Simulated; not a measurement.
Rock-salt KBr, relaxed (plane waves) with several semilocal functionals. Each gives its own volume and its own bulk modulus:

```csv
level,V0 (Å³/atom),bulk modulus (GPa),ln V0,ln B0
LDA,32.334,20.27,3.4761,3.0091
r²SCAN,36.083,15.91,3.5858,2.7669
PBE,37.686,13.46,3.6293,2.5997
```

Q: Fit a straight line to ln B0 against ln V0. What does it predict for PBEsol, whose volume is 35.131 Å³/atom?

A: With x = ln V0 and y = ln B0: means 3.56373 and 2.79190; Σ(Δx Δy) = -0.03219, Σ(Δx²) = 0.01247, so the slope is -2.58. At x = 3.5591 the line gives y = 2.79190 + (-2.58) × (3.5591 − 3.56373) = 2.8038, or 16.51 GPa. The run with PBEsol gives 15.39 GPa, -6.8 % from the line. The rows used scatter about it by up to 3.2 %, while the largest value lies 51 % above the smallest. For comparison, PBE's own equation of state has B′ = 4.8, the slope −d ln B/d ln V at a fixed functional; the two needn't agree, since functionals also differ at one volume.

Measured: 17.9 GPa (measured, 0 K, extrapolated to 0 K; as tabulated in Doll and Stoll (1998), arXiv:cond-mat/9801031).

The program's density-functional and Hartree–Fock values are scalar-relativistic unless marked +SOC, with PAW data made under PBE.

The program is a first-principles code.
